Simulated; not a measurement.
In DFT-PBEsol with PAW potentials, ZrB2 in the hexagonal phase (P6/mmm; Zr on 1a, B on 2d) relaxes to a = 3.155 Å, c = 3.507 Å. Its formation energy from the elements is -1.08 eV/atom, with no fitted shifts.

Electronic character: metallic (no gap). Gap from PBEsol with spin–orbit coupling: none (metallic).

An equation-of-state fit gives a bulk modulus of 2500 kbar. The relaxed-ion elastic constants in GPa are C11 = 587, C12 = 56.1, C13 = 129, C33 = 454, C44 = 266. The elastic constants imply a Debye temperature near 947 K. The highest mode at Γ lies at 97.5 meV.

Measured, for comparison: a (Å) 3.170 [room temperature; as given in Yanhui Zhang, Alessandro Lunghi, Stefano Sanvito, Acta Materialia (2020), arXiv:1911.03307] against 3.155; c (Å) 3.532 [room temperature; as given in Yanhui Zhang, Alessandro Lunghi, Stefano Sanvito, Acta Materialia (2020), arXiv:1911.03307] against 3.507; C11 (GPa) 568 [room temperature; as given in Yanhui Zhang, Alessandro Lunghi, Stefano Sanvito, Acta Materialia (2020), arXiv:1911.03307] against 587. The calculation is for a static lattice.

The PBEsol relaxation kept the symmetry of its start. No spin polarisation was allowed. As this level gives no gap, shear constants depend on the k-mesh and smearing (Fermi–Dirac, 0.1 eV here). The references are the lowest solids computed at this level, not always the standard phases. Spin–orbit coupling is left out wherever it is not named.

Potentials: the earlier of the program's two PAW sets. The files were generated under PBE; for other functionals the program regenerates the frozen cores, and for LDA and PBEsol the local potential too.
